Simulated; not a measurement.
For rock-salt ScN, PBE (plane waves, PAW) gives:

```
Item                             Value
-----------------------------  -------
lattice constant a             4.511 Å
bulk modulus B0                198 GPa
band gap at the measured cell  0.00 eV
```

Question: What does HSE06 (PAW) give for the same quantities?

Answer: 
- lattice constant a: 4.489 Å (drops by 0.5 %)
- bulk modulus: 217 GPa (grows by 9.6 %)
- band gap at the measured cell: 0.92 eV (rises by 0.92 eV)

For comparison: lattice constant a 4.501 Å (measured, room temperature, no zero-point or thermal correction, our sources range from 4.500 to 4.520; as tabulated in Ekuma et al. (2012), arXiv:1206.4277); band gap 0.9 ± 0.1 eV (measured, temperature not stated, no zero-point or thermal correction, indirect Γ-X, our sources range from 0.90 to 1.30; as tabulated in Qteish et al. (2006), arXiv:cond-mat/0611435).

Changes are worked out from the printed values.

Unless a cell is named, each level is at its own relaxed cell (PBE 11.48, HSE06 11.30 Å³/atom).

A gap of zero means that the bands touch or overlap. Density-functional gaps are differences of (generalised) Kohn–Sham levels.

Caveats: the gap of the solid is closed in this run (PBE). The program's density-functional and Hartree–Fock values are scalar-relativistic unless marked +SOC, with PAW data made under PBE.
